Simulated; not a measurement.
Zinc-blende CuBr, treated with BLYP (PAW).

Numerical settings: plane-wave cutoff 520 eV, 10×10×10 k mesh, Fermi–Dirac smearing 0.01 eV, no spin polarisation, scalar-relativistic PAW data made under PBE.

Pressure at four volumes; x = ln(V/25.305 Å³). One pressure is withheld.

| V (Å³/atom) | x | P (GPa) |
|---|---|---|
| 23.787 | -0.0619 | 2.538 |
| 25.305 | 0.0000 | 0.030 |
| 26.317 | 0.0392 | -1.202 |
| 26.824 | 0.0583 | ? |

### Question
Pass a parabola P(x) through the three rows shown, estimate the bulk modulus and its pressure derivative near zero pressure, and predict the withheld pressure.

### Answer
Slopes between the rows: (0.030 − (2.538))/(0.0000 − (-0.0619)) = -40.52 and (-1.202 − (0.030))/(0.0392 − (0.0000)) = -31.43 GPa. Their difference over the span 0.1011 is c = 9.09/0.1011 = 89.9 GPa, so P(x) = 2.538 + (-40.52)(x − (-0.0619)) + 89.9 (x − (-0.0619))(x − (0.0000)). At the middle row B = −dP/dx = −[-40.52 + 89.9 × 0.0619] = 35.0 GPa, and B′ = dB/dP = 2c/B = 5.1. At x = 0.0583 the parabola gives -1.703 GPa; the run gives -1.714 GPa. The Birch–Murnaghan fit to the energies at all volumes has B0 = 34.5 GPa and B′ = 5.1.

Measured, for comparison: bulk modulus 36.6 GPa (temperature not stated, no zero-point or thermal correction; as tabulated in Gopakumar et al. (2017), arXiv:1612.07068). Computed (rounded) less measured: bulk modulus -6 %.
